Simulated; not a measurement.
**SiH₃O (doublet): one geometry, many settings at distance Si1–O2 = 1.507 Å**

What do other methods and options give for SiH₃O (doublet) at this geometry, and how long do they take?

The runs use an electronic-structure code, Gaussian basis; the settings change from run to run.

26 further runs of the same task are left out: 1 for a mislabelled method, 1 for a known fault of the program, 20 that didn't finish, 4 set aside as unsound or not needed.

**1. What is computed**

The geometry derives from a PBE0/def2-TZVP stationary point (not a proven minimum). One bond is set to the value named and the two fragments are kept rigid.

5 atoms, charge 0, spin multiplicity 2.

Atoms are counted from 1 here; the program's logs count them from 0.

Bond lengths: Si1–O2 1.507 Å, Si1–H3 1.493 Å, Si1–H4 1.485 Å, Si1–H5 1.485 Å. Angles: O2–Si1–H3 100.6°, O2–Si1–H4 112.5°, O2–Si1–H5 112.5°, H3–Si1–H4 110.4°, H3–Si1–H5 110.4°, H4–Si1–H5 110.2°.

**2. MP2 on ROHF/STO-3G**

File in.yaml:

```yaml
crystal:
  periodic: [false, false, false]
  atoms:
    - {symbol: Si, position_ang: [0.003252, 0.000000, 0.481694]}
    - {symbol: O, position_ang: [-0.020406, 0.000002, -1.025121]}
    - {symbol: H, position_ang: [1.475461, -0.000114, 0.732100]}
    - {symbol: H, position_ang: [-0.620989, 1.217950, 1.058990]}
    - {symbol: H, position_ang: [-0.621177, -1.217854, 1.058990]}
basis:
  gaussian: {orbitals: STO-3G}
magnetization: {spin_polarized: false, initial_magnetization: 1}
correlation: {method: mp2, electrons: outside_noble_gas}
scf: {lower_state_search: off}
output: {forces: true}
```

Started as:

```
$ dft run in.yaml --threads 1 --pin off --events-out ev --progress --plain --max-ram 2393MiB
```

The program printed:

```text
Functional definition: HF
  name "HF"
  cite "Fock, Z. Phys. 61, 126 (1930) doi:10.1007/BF01340294"
  parent pbe
  exchange = exact_x
  correlation = 0
these checks for a lower state are left out or cut short: starts, cluster_reference, orbital_swaps, neighbouring_geometries, increment
204 factors; integrals over basis functions are off by at most 2.9e-5 eV
mean field evaluation 1: about -9821.1439 eV, gradient 2.4e1 eV
mean field evaluation 2: about -9821.1671 eV, gradient 2.4e1 eV
mean field evaluation 4: about -9826.4852 eV, gradient 4.7e0 eV
mean field evaluation 8: about -9826.7016 eV, gradient 9.0e-4 eV
mean field -9826.69985227 eV, -361.1245587946 hartree, gradient 1.5e-6 eV, S^2 0.750000; 0 other end points of the search recorded, 0 dependent functions left out
6 core orbitals not correlated: weight in the atoms' cores, before any rotation towards them, 1.000 or more for the frozen orbitals, at most 0.000 for the correlated occupied ones
reference -9826.69985227 eV, -361.1245587946 hartree; 7, 6 occupied and 4, 5 virtual orbitals, 204 factors
second order -1.43161809 eV of doubles, -0.01792498 eV of singles
the calculation of the forces begins
mean field evaluation 16: about -9826.6999 eV, gradient 1.5e-6 eV
Total energy: -9828.14939534 eV, -361.1778285198 hartree
Atom 0 at     0.003252     0.000000     0.481694 Å, force     0.830150    -0.000065    11.567694 eV/Å
Atom 1 at    -0.020406     0.000002    -1.025121 Å, force    -0.417667     0.000033   -11.268025 eV/Å
Atom 2 at     1.475461    -0.000114     0.732100 Å, force    -1.260308     0.000097     0.166722 eV/Å
Atom 3 at    -0.620989     1.217950     1.058990 Å, force     0.423837    -0.980728    -0.233196 eV/Å
Atom 4 at    -0.621177    -1.217854     1.058990 Å, force     0.423989     0.980662    -0.233196 eV/Å
Dipole moment:    -0.017032     0.000001     0.197122 e Å
Checks for a lower state left out: starts, cluster_reference, orbital_swaps, neighbouring_geometries, increment
```

Run time: 0.15 s. Hardware: 1 thread of Arm Neoverse V1, shared host.

**3. FCI/STO-3G**

Changes to in.yaml since step 2:

```diff
@@ -11,4 +11,3 @@
 magnetization: {spin_polarized: false, initial_magnetization: 1}
-correlation: {method: mp2, electrons: outside_noble_gas}
-scf: {lower_state_search: off}
-output: {forces: true}
+correlation: {method: fci, electrons: valence}
+accuracy: high
```

The command is unchanged.

The program printed:

```text
Functional definition: HF
  name "HF"
  cite "Fock, Z. Phys. 61, 126 (1930) doi:10.1007/BF01340294"
  parent pbe
  exchange = exact_x
  correlation = 0
291 factors; integrals over basis functions are off by at most 2.0e-8 eV
mean field evaluation 1: about -9821.1432 eV, gradient 2.4e1 eV
mean field evaluation 2: about -9821.1622 eV, gradient 2.4e1 eV
mean field evaluation 4: about -9826.4853 eV, gradient 4.7e0 eV
mean field evaluation 8: about -9826.7023 eV, gradient 8.9e-4 eV
mean field evaluation 16: about -9822.5169 eV, gradient 1.8e1 eV
mean field evaluation 32: about -9826.6159 eV, gradient 8.9e-1 eV
mean field evaluation 64: about -9826.7000 eV, gradient 4.1e-9 eV
mean field -9826.70000211 eV, -361.1245643011 hartree, gradient 4.1e-9 eV, S^2 0.750000; 7 other end points of the search recorded, 0 dependent functions left out
mean field evaluation 96: about -9826.5784 eV, gradient 9.7e-2 eV
determinant -9826.70000211 eV, -361.1245643011 hartree, with singles and doubles -9828.80538663 eV, -361.2019357552 hartree
determinant -9826.54257807 eV, -361.1187790742 hartree, with singles and doubles -9828.62578697 eV, -361.1953355891 hartree
determinant -9826.70000211 eV, -361.1245643011 hartree, with singles and doubles -9828.80593210 eV, -361.2019558006 hartree
determinant -9826.54257807 eV, -361.1187790742 hartree, with singles and doubles -9828.62623415 eV, -361.1953520229 hartree
6 core orbitals not correlated: weight in the atoms' cores, before any rotation towards them, 1.000 or more for the frozen orbitals, at most 0.000 for the correlated occupied ones
reference -9826.70000211 eV, -361.1245643011 hartree; 7, 6 occupied and 4, 5 virtual orbitals, 291 factors
state -9828.85642186 eV, -361.2038112651 hartree
Total energy: -9828.85642186 eV, -361.2038112651 hartree
```

Run time: 1.1 s. Hardware: 1 thread of Arm Neoverse V1, shared host.

From the report: 76,384 determinants, symmetry A'.

**4. NEVPT2(1,7)/6-31G**

Changes to in.yaml since step 3:

```diff
@@ -9,5 +9,4 @@
 basis:
-  gaussian: {orbitals: STO-3G}
+  gaussian: {orbitals: 6-31G}
 magnetization: {spin_polarized: false, initial_magnetization: 1}
-correlation: {method: fci, electrons: valence}
-accuracy: high
+correlation: {method: sc_nevpt2, electrons: outside_noble_gas, active_space: {window: {electrons: 1, orbitals: 7}}}
```

Launched as before.

The program printed:

```text
Functional definition: HF
  name "HF"
  cite "Fock, Z. Phys. 61, 126 (1930) doi:10.1007/BF01340294"
  parent pbe
  exchange = exact_x
  correlation = 0
312 factors; integrals over basis functions are off by at most 1.8e-4 eV
mean field evaluation 1: about -9935.1984 eV, gradient 3.9e1 eV
mean field evaluation 2: about -9935.2045 eV, gradient 3.9e1 eV
mean field evaluation 4: about -9941.1995 eV, gradient 8.6e0 eV
mean field evaluation 8: about -9942.0454 eV, gradient 1.8e-1 eV
mean field evaluation 16: about -9940.8021 eV, gradient 5.5e0 eV
mean field evaluation 32: about -9941.8697 eV, gradient 8.4e-4 eV
mean field evaluation 64: about -9941.8694 eV, gradient 2.9e-1 eV
mean field evaluation 96: about -9935.6101 eV, gradient 5.0e1 eV
mean field -9942.04630362 eV, -365.3634626969 hartree, gradient 1.6e-6 eV, S^2 0.750000; 9 other end points of the search recorded, 0 dependent functions left out
reference -9942.04630362 eV, -365.3634626969 hartree; 13, 12 occupied and 15, 16 virtual orbitals, 312 factors
state -9942.04630362 eV, -365.3634626969 hartree
state -9942.04630362 eV, -365.3634626969 hartree; corrected -9945.79595165 eV, -365.5012597203 hartree
WARN: 6 active orbitals are nearly empty or full. The corrections depend on them more than the energy does, and are more stable in an active space without them
Total energy: -9945.79595165 eV, -365.5012597203 hartree
```

Wall time 1.8 s (1 thread of Arm Neoverse V1, shared host).

From the report: 6 determinants; active occupations 1.00, 0.00, 0.00, 0.00, 0.00, 0.00, 0.00. The report marks this result as in doubt.

**5. MRCISD+Q(5,3)/STO-3G**

Changes to in.yaml since step 4:

```diff
@@ -9,4 +9,5 @@
 basis:
-  gaussian: {orbitals: 6-31G}
+  gaussian: {orbitals: STO-3G}
 magnetization: {spin_polarized: false, initial_magnetization: 1}
-correlation: {method: sc_nevpt2, electrons: outside_noble_gas, active_space: {window: {electrons: 1, orbitals: 7}}}
+hamiltonian: {pseudopotentials: {relativity: none}}
+correlation: {method: fic_mrcisd_q, electrons: all, active_space: {window: {electrons: 5, orbitals: 3}, states: [{multiplicity: 2, weights: [1, 1]}], root: 1}}
```

Launched as before.

The program printed:

```text
Functional definition: HF
  name "HF"
  cite "Fock, Z. Phys. 61, 126 (1930) doi:10.1007/BF01340294"
  parent pbe
  exchange = exact_x
  correlation = 0
290 factors; integrals over basis functions are off by at most 3.7e-8 eV
mean field evaluation 1: about -9821.1506 eV, gradient 2.4e1 eV
mean field evaluation 2: about -9821.1664 eV, gradient 2.4e1 eV
mean field evaluation 4: about -9826.4855 eV, gradient 4.7e0 eV
mean field evaluation 8: about -9826.7018 eV, gradient 9.0e-4 eV
mean field evaluation 16: about -9826.5424 eV, gradient 1.5e-1 eV
mean field evaluation 32: about -9826.6862 eV, gradient 4.0e-1 eV
mean field -9826.70000211 eV, -361.1245643010 hartree, gradient 1.5e-6 eV, S^2 0.750000; 7 other end points of the search recorded, 0 dependent functions left out
reference -9826.70000211 eV, -361.1245643010 hartree; 13, 12 occupied and 4, 5 virtual orbitals, 290 factors
state -9826.68847792 eV, -361.1241407948 hartree
state -9826.53069919 eV, -361.1183425337 hartree
contracted CI cycle   1: correlation 0.00000000 eV, 0.0000000000 hartree, residual 1.04e1 eV
contracted CI cycle   2: correlation -2.00094810 eV, -0.0735334863 hartree, residual 2.80e0 eV
contracted CI cycle   3: correlation -2.11372531 eV, -0.0776779723 hartree, residual 5.92e-1 eV
contracted CI cycle   4: correlation -2.12237328 eV, -0.0779957795 hartree, residual 2.03e-1 eV
contracted CI cycle   5: correlation -2.12360918 eV, -0.0780411979 hartree, residual 8.80e-2 eV
contracted CI cycle   6: correlation -2.12376444 eV, -0.0780469037 hartree, residual 2.49e-2 eV
contracted CI cycle   7: correlation -2.12377790 eV, -0.0780473984 hartree, residual 6.70e-3 eV
contracted CI cycle   8: correlation -2.12377861 eV, -0.0780474244 hartree, residual 1.74e-3 eV
state -9826.68847792 eV, -361.1241407948 hartree; corrected -9828.93357420 eV, -361.2066465615 hartree
contracted CI cycle   1: correlation 0.00000000 eV, 0.0000000000 hartree, residual 1.04e1 eV
contracted CI cycle   2: correlation -1.98419863 eV, -0.0729179546 hartree, residual 2.82e0 eV
contracted CI cycle   3: correlation -2.09428162 eV, -0.0769634298 hartree, residual 6.00e-1 eV
contracted CI cycle   4: correlation -2.10282896 eV, -0.0772775390 hartree, residual 1.99e-1 eV
contracted CI cycle   5: correlation -2.10404787 eV, -0.0773223331 hartree, residual 8.86e-2 eV
contracted CI cycle   6: correlation -2.10420115 eV, -0.0773279659 hartree, residual 2.58e-2 eV
contracted CI cycle   7: correlation -2.10421431 eV, -0.0773284497 hartree, residual 6.95e-3 eV
contracted CI cycle   8: correlation -2.10421497 eV, -0.0773284739 hartree, residual 1.79e-3 eV
state -9826.53069919 eV, -361.1183425337 hartree; corrected -9828.75329148 eV, -361.2000212937 hartree
WARN: 1 active orbitals are nearly empty or full. The corrections depend on them more than the energy does, and are more stable in an active space without them
Total energy: -9828.75329148 eV, -361.2000212937 hartree
```

Wall time 0.66 s (1 thread of Arm Neoverse V1, shared host).

The report marks this result as in doubt.

**6. CCSD on UHF/cc-pVDZ**

File in.yaml:

```yaml
crystal:
  periodic: [false, false, false]
  atoms:
    - {symbol: Si, position_ang: [0.003252, 0.000000, 0.481694]}
    - {symbol: O, position_ang: [-0.020406, 0.000002, -1.025121]}
    - {symbol: H, position_ang: [1.475461, -0.000114, 0.732100]}
    - {symbol: H, position_ang: [-0.620989, 1.217950, 1.058990]}
    - {symbol: H, position_ang: [-0.621177, -1.217854, 1.058990]}
basis:
  gaussian: {orbitals: cc-pVDZ}
magnetization: {spin_polarized: true, initial_magnetization: 1}
correlation: {method: ccsd, electrons: outside_noble_gas}
output: {forces: true}
```

Same command.

The program printed:

```text
Functional definition: HF
  name "HF"
  cite "Fock, Z. Phys. 61, 126 (1930) doi:10.1007/BF01340294"
  parent pbe
  exchange = exact_x
  correlation = 0
438 factors; integrals over basis functions are off by at most 1.0e-3 eV
mean field evaluation 1: about -9939.4291 eV, gradient 2.8e1 eV
mean field evaluation 2: about -9939.4691 eV, gradient 2.8e1 eV
mean field evaluation 4: about -9944.5494 eV, gradient 5.6e0 eV
mean field evaluation 8: about -9945.3482 eV, gradient 5.2e-1 eV
mean field evaluation 16: about -9945.3549 eV, gradient 8.0e-6 eV
mean field evaluation 32: about -9945.3512 eV, gradient 8.5e-2 eV
mean field evaluation 64: about -9945.2440 eV, gradient 2.1e0 eV
mean field evaluation 96: about -9943.1455 eV, gradient 2.6e0 eV
mean field evaluation 128: about -9943.2862 eV, gradient 1.0e-3 eV
mean field evaluation 160: about -9943.2393 eV, gradient 1.8e1 eV
mean field evaluation 192: about -9945.3548 eV, gradient 3.0e-2 eV
mean field evaluation 224: about -9943.2908 eV, gradient 6.3e-1 eV
mean field -9945.35491409 eV, -365.4850518892 hartree, gradient 8.0e-6 eV, S^2 0.758219; 6 other end points of the search recorded, 0 dependent functions left out
determinant -9945.35491409 eV, -365.4850518892 hartree, with singles and doubles -9952.96485963 eV, -365.7647122297 hartree
determinant -9945.16635402 eV, -365.4781224345 hartree, with singles and doubles -9952.72826038 eV, -365.7560173673 hartree
determinant -9943.28624601 eV, -365.4090297393 hartree, with singles and doubles -9950.86175634 eV, -365.6874246091 hartree
determinant -9945.35491409 eV, -365.4850518892 hartree, with singles and doubles -9952.96669559 eV, -365.7647796998 hartree
determinant -9945.16635402 eV, -365.4781224345 hartree, with singles and doubles -9952.73017206 eV, -365.7560876204 hartree
6 core orbitals not correlated: weight in the atoms' cores, before any rotation towards them, 1.000 or more for the frozen orbitals, at most 0.000 for the correlated occupied ones
reference -9945.35491409 eV, -365.4850518892 hartree; 7, 6 occupied and 34, 35 virtual orbitals, 438 factors
second order -6.60011556 eV of doubles, -0.00000000 eV of singles
cycle   1  -7.61177658 eV  change    4.9e-6 eV  update   2.6e-6
cycle   2  -7.61177416 eV  change    2.4e-6 eV  update   1.6e-6
cycle   3  -7.61177397 eV  change    1.9e-7 eV  update   5.6e-7
cycle   4  -7.61177452 eV  change   -5.5e-7 eV  update   3.0e-7
cycle   5  -7.61177434 eV  change    1.8e-7 eV  update   1.9e-7
cycle   6  -7.61177421 eV  change    1.4e-7 eV  update   1.5e-7
cycle   7  -7.61177423 eV  change   -2.5e-8 eV  update   1.1e-7
the calculation of the forces begins
Total energy: -9952.96668832 eV, -365.7647794328 hartree
Atom 0 at     0.003252     0.000000     0.481694 Å, force    -0.178251     0.000013     8.418337 eV/Å
Atom 1 at    -0.020406     0.000002    -1.025121 Å, force    -0.015761     0.000002    -8.971813 eV/Å
Atom 2 at     1.475461    -0.000114     0.732100 Å, force     0.208392    -0.000016     0.095838 eV/Å
Atom 3 at    -0.620989     1.217950     1.058990 Å, force    -0.007183     0.089934     0.228819 eV/Å
Atom 4 at    -0.621177    -1.217854     1.058990 Å, force    -0.007197    -0.089933     0.228819 eV/Å
Dipole moment:     0.015279    -0.000001     0.260622 e Å
```

Run time: 7 s. Hardware: 1 thread of Arm Neoverse V1, shared host.

From the report: ⟨S²⟩ of the determinant 0.758 (pure doublet: 0.75); correlation -7.6118 eV; T1 0.026; largest double amplitude 0.03.

**7. BCCD on UHF/cc-pVDZ**

Changes to in.yaml since step 6:

```diff
@@ -11,3 +11,2 @@
 magnetization: {spin_polarized: true, initial_magnetization: 1}
-correlation: {method: ccsd, electrons: outside_noble_gas}
-output: {forces: true}
+correlation: {method: bccd, electrons: valence}
```

The command is unchanged.

The program printed:

```text
Functional definition: HF
  name "HF"
  cite "Fock, Z. Phys. 61, 126 (1930) doi:10.1007/BF01340294"
  parent pbe
  exchange = exact_x
  correlation = 0
438 factors; integrals over basis functions are off by at most 1.0e-3 eV
mean field evaluation 1: about -9939.4291 eV, gradient 2.8e1 eV
mean field evaluation 2: about -9939.4691 eV, gradient 2.8e1 eV
mean field evaluation 4: about -9944.5494 eV, gradient 5.6e0 eV
mean field evaluation 8: about -9945.3482 eV, gradient 5.2e-1 eV
mean field evaluation 16: about -9945.3549 eV, gradient 8.0e-6 eV
mean field evaluation 32: about -9945.3512 eV, gradient 8.5e-2 eV
mean field evaluation 64: about -9945.2440 eV, gradient 2.1e0 eV
mean field evaluation 96: about -9943.1455 eV, gradient 2.6e0 eV
mean field evaluation 128: about -9943.2862 eV, gradient 1.0e-3 eV
mean field evaluation 160: about -9943.2393 eV, gradient 1.8e1 eV
mean field evaluation 192: about -9945.3548 eV, gradient 3.0e-2 eV
mean field evaluation 224: about -9943.2908 eV, gradient 6.3e-1 eV
mean field -9945.35491409 eV, -365.4850518892 hartree, gradient 8.0e-6 eV, S^2 0.758219; 6 other end points of the search recorded, 0 dependent functions left out
determinant -9945.35491409 eV, -365.4850518892 hartree, with singles and doubles -9952.96485963 eV, -365.7647122297 hartree
determinant -9945.16635402 eV, -365.4781224345 hartree, with singles and doubles -9952.72826038 eV, -365.7560173673 hartree
determinant -9943.28624601 eV, -365.4090297393 hartree, with singles and doubles -9950.86175634 eV, -365.6874246091 hartree
determinant -9945.35491409 eV, -365.4850518892 hartree, with singles and doubles -9952.96669559 eV, -365.7647796998 hartree
determinant -9945.16635402 eV, -365.4781224345 hartree, with singles and doubles -9952.73017206 eV, -365.7560876204 hartree
6 core orbitals not correlated: weight in the atoms' cores, before any rotation towards them, 1.000 or more for the frozen orbitals, at most 0.000 for the correlated occupied ones
reference -9945.35491409 eV, -365.4850518892 hartree; 7, 6 occupied and 34, 35 virtual orbitals, 438 factors
second order -6.60011556 eV of doubles, -0.00000000 eV of singles
cycle   1  -7.59086940 eV  change    2.1e-2 eV  update   8.7e-3
cycle   2  -7.59408030 eV  change   -3.2e-3 eV  update   2.2e-3
cycle   3  -7.59191699 eV  change    2.2e-3 eV  update   1.5e-3
cycle   4  -7.59137861 eV  change    5.4e-4 eV  update   9.3e-4
cycle   5  -7.59170170 eV  change   -3.2e-4 eV  update   4.5e-4
cycle   6  -7.59163393 eV  change    6.8e-5 eV  update   2.3e-4
cycle   7  -7.59159885 eV  change    3.5e-5 eV  update   7.9e-5
cycle   8  -7.59160559 eV  change   -6.7e-6 eV  update   3.6e-5
cycle   9  -7.59161294 eV  change   -7.4e-6 eV  update   2.0e-5
cycle  10  -7.59161004 eV  change    2.9e-6 eV  update   1.5e-5
Total energy: -9952.94652414 eV, -365.7640384126 hartree
```

Run time: 4.5 s. Hardware: 1 thread of Arm Neoverse V1, shared host.

From the report: ⟨S²⟩ of the determinant 0.758 (pure doublet: 0.75); correlation -7.5916 eV; largest double amplitude 0.03.

**8. NEVPT2(9,5)/cc-pVDZ**

Changes to in.yaml since step 7:

```diff
@@ -9,4 +9,4 @@
 basis:
-  gaussian: {orbitals: cc-pVDZ}
-magnetization: {spin_polarized: true, initial_magnetization: 1}
-correlation: {method: bccd, electrons: valence}
+  gaussian: {orbitals: cc-pVDZ, fitting: {mean_field: def2-universal-jkfit}}
+magnetization: {spin_polarized: false, initial_magnetization: 1}
+correlation: {method: sc_nevpt2, electrons: outside_noble_gas, active_space: {window: {electrons: 9, orbitals: 5}}}
```

Same command.

The program printed:

```text
Functional definition: HF
  name "HF"
  cite "Fock, Z. Phys. 61, 126 (1930) doi:10.1007/BF01340294"
  parent pbe
  exchange = exact_x
  correlation = 0
259 factors; integrals over basis functions are off by at most 3.5e-1 eV
mean field evaluation 1: about -9938.8918 eV, gradient 3.9e1 eV
mean field evaluation 2: about -9939.5906 eV, gradient 4.7e1 eV
mean field evaluation 4: about -9945.0686 eV, gradient 5.5e0 eV
mean field evaluation 8: about -9945.2363 eV, gradient 3.0e-3 eV
mean field evaluation 16: about -9945.0572 eV, gradient 1.8e-6 eV
mean field evaluation 32: about -9945.0724 eV, gradient 3.5e-1 eV
mean field evaluation 64: about -9945.2139 eV, gradient 1.7e0 eV
mean field -9945.23626317 eV, -365.4806915481 hartree, gradient 2.4e-6 eV, S^2 0.750000; 8 other end points of the search recorded, 0 dependent functions left out
reference -9945.23626317 eV, -365.4806915481 hartree; 13, 12 occupied and 34, 35 virtual orbitals, 259 factors
state -9945.23626317 eV, -365.4806915481 hartree
state -9945.23626317 eV, -365.4806915481 hartree; corrected -9951.51079245 eV, -365.7112762463 hartree
WARN: 4 active orbitals are nearly empty or full. The corrections depend on them more than the energy does, and are more stable in an active space without them
Total energy: -9951.51079245 eV, -365.7112762463 hartree
```

It took 1.3 s on 1 thread of Arm Neoverse V1, shared host.

From the report: 3 determinants; active occupations 2.00, 2.00, 2.00, 2.00, 1.00. The report marks this result as in doubt.

(Continued in part 2 of 2.)
